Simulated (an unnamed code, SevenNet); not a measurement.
How well does each level of theory give the bulk modulus of zinc-blende GaSb?

Reference value: 57 GPa (measured, temperature not stated, no zero-point or thermal correction; as tabulated in Toher et al. (2017), arXiv:1611.05714).

### Question
What do SevenNet-0, LDA, PBE, PBE+SOC, PBEsol, PBEsol+SOC, r²SCAN, HSE06, PBE0 give, and how far is each from the reference?

### Answer

```tsv
level (code)	value (GPa)	cell (Å³/atom)	difference (%)
SevenNet-0 (SevenNet)	41.4	30.04	-27
LDA (unnamed code)	55.4	27.66	-2.8
PBE (unnamed code)	44.7	29.99	-22
PBE+SOC (unnamed code)	44.3	30.02	-22
PBEsol (unnamed code)	51.3	28.52	-10.0
PBEsol+SOC (unnamed code)	51.0	28.55	-10.5
r²SCAN (unnamed code)	53.4	28.82	-6.3
HSE06 (unnamed code)	53.7	28.92	-5.8
PBE0 (unnamed code)	55.0	28.81	-3.5
```

The reference's temperature isn't stated, so close values are not ranked against it. Off by more than 20 % (a bound picked here): SevenNet-0 (-27 %), PBE (-22 %), PBE+SOC (-22 %).

The measured value isn't corrected to a static lattice, so vibrations enter the comparison. A static lattice is as a rule stiffer than a warm one, by over a tenth in soft solids.  Each level is taken at its own relaxed cell. Cutoffs and k meshes differ between the levels. The unnamed code's density-functional and Hartree–Fock values are scalar-relativistic unless marked +SOC, with PAW data made under PBE.

Machine-learned potentials (SevenNet-0) are trained on DFT data, which may include these solids.

Differences are worked out from the printed values.

The unnamed code is a program for electronic structure.
